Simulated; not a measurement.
Cubic perovskite BaTiO₃ (cubic high-temperature phase), treated with PBEsol (plane waves, PAW).

Run with plane-wave cutoff 560 eV, 6×6×6 k mesh, perturbation theory, no spin polarisation, scalar-relativistic PAW data made under PBE.

Cell (relaxed at this level):

BaTiO$_{3}$ is taken in the cubic space group Pm-3m (No. 221), the cubic perovskite structure, Pearson symbol cP5. Conventional cell: a = b = c = 3.9700 Å, α = β = γ = 90.00°. Ba on 1a has 12 O at 2.807 Å (cuboctahedral). Ti on 1b is coordinated by 6 O at 1.985 Å (octahedral). O on 3c sees 2 Ti at 1.985 Å and 4 Ba at 2.807 Å (octahedral). (Neighbours: up to the widest gap in distance over summed covalent radii, below 1.35, at either atom; cation-cation and far metal-metal contacts left out.)

### Question
Estimate the high-frequency dielectric constant that the calculation returns.

### Answer

- high-frequency dielectric constant = 6.73

Measured, for comparison: high-frequency dielectric constant 5.4 (temperature not stated, no zero-point or thermal correction; as tabulated in Ghosez et al. (1997), arXiv:cond-mat/9706294). Computed (rounded) less measured: high-frequency dielectric constant +25 %.

Note: the relaxation could not lower the start's symmetry, so the cell can be a saddle point above a distorted one; the run finds an imaginary mode (192i cm⁻¹), so the cell is a saddle point at this level.

Spin–orbit coupling is not included.
